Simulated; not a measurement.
Relaxed-ion elastic tensor of Cs (bcc (W type), Im-3m) in GPa (Voigt order), the unnamed program at the LDA level (PAW); density 2.31 g/cm³, 95.49 Å³ per atom.

```
2.8  2.3  2.3  0.0  0.0  0.0
2.3  2.8  2.3  0.0  0.0  0.0
2.3  2.3  2.8  0.0  0.0  0.0
0.0  0.0  0.0  1.9  0.0  0.0
0.0  0.0  0.0  0.0  1.9  0.0
0.0  0.0  0.0  0.0  0.0  1.9
```

Is the crystal mechanically stable?

Yes: the smallest eigenvalue of C is 0.5 GPa.

Work out the Voigt, Reuss and Hill averages.

K_V = 2.5, K_R = 2.5, K_H = 2.5; G_V = 1.3, G_R = 0.5, G_H = 0.9 GPa.

Give Young's modulus, Poisson's ratio, Pugh's ratio and the universal anisotropy index.

E = 9KG/(3K + G) = 2.4 GPa; ν = 0.34; K/G = 2.78 (ductile by the Pugh limit of 1.75); A_U = 5G_V/G_R + K_V/K_R − 6 = 6.93.

Estimate the sound speeds and the Debye temperature.

v_l = √((K + 4G/3)/ρ) = 1260 m/s, v_t = √(G/ρ) = 624 m/s, mean 700 m/s; Θ = (h/k)(3n/4πV)^(1/3) v_m = 45.6 K.

Give the Zener ratio and Young's modulus along [100], [110] and [111].

A = 2C44/(C11 − C12) = 7.64; 1/E = S11 − 2(S11 − S12 − S44/2)Γ with Γ = 0, 1/4, 1/3 gives 0.7, 2.0, 4.6 GPa.

Symmetry was held in the LDA relaxation. The volume lies 13 % below the measured one (static lattice; 0 K; as given in Gábor I. Csonka, John P. Perdew, Adrienn Ruzsinszky et al., Physical Review B (2009), arXiv:0903.4037). As this level gives no gap, shear constants depend on the k-mesh and smearing (Fermi–Dirac, 0.1 eV here). Scalar-relativistic: spin–orbit coupling is off unless named, which matters more the heavier the elements.

Potentials: the earlier of the program's two PAW sets. The files were generated under PBE; for other functionals the program regenerates the frozen cores, and for LDA and PBEsol the local potential too.
